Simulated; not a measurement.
**Lattice parameter a of some elemental metals**

Method: PBE+SOC (PAW). References are measured values corrected to a static lattice or taken at low temperature (these still hold zero-point motion).

Values in Å.

```
solid   reference  PBE+SOC  error (%)
------  ---------  -------  ---------
bcc Ta      3.299    3.319      +0.61
bcc W        3.16    3.185      +0.79
fcc Ir      3.831    3.873      +1.10
fcc Pt      3.913        ?          ?
bcc Ba      4.995    5.021      +0.52
bcc Cs      6.039    6.159      +1.99
fcc Pb      4.902    5.047      +2.96
```

**Question.** Estimate the withheld PBE+SOC value.

**Answer.** The errors of the other rows run from +0.52 % to +2.96 %, with a median of +0.94 %; carried to the reference 3.913 it gives 3.950 Å. The run gives 3.973 Å (+1.53 %); the row was picked among those where that median comes within half of the row's own error. Over these 7 solids the mean error is +1.36 %, the mean absolute error 1.36 % (median 1.10 %), and the worst case fcc Pb at +2.96 %; the value is above the reference in 7 of 7 cases.

All these references are brought to a static lattice.

Differences are worked out from the printed values.

The program's density-functional and Hartree–Fock values are scalar-relativistic unless marked +SOC, with PAW data made under PBE.

Not in this set, of the elemental metals with a reference value in our tables and a result at some level: 19 for a reference at room or unstated temperature (hcp Be, hcp Cd, hcp Co, hcp Hf, body-centred tetragonal In and 14 more); 18 for no value at PBE+SOC (not run, a failed fit, an unstable or unbound cell, or a value held back for tests). These can be a level's worst cases. Values held back for tests aren't counted. Layered and molecular crystals are counted apart. The metals Ce to Yb are counted apart.

References as tabulated in Mejia-Rodriguez and Trickey (2018), arXiv:1807.09216; Csonka et al. (2009), arXiv:0903.4037.
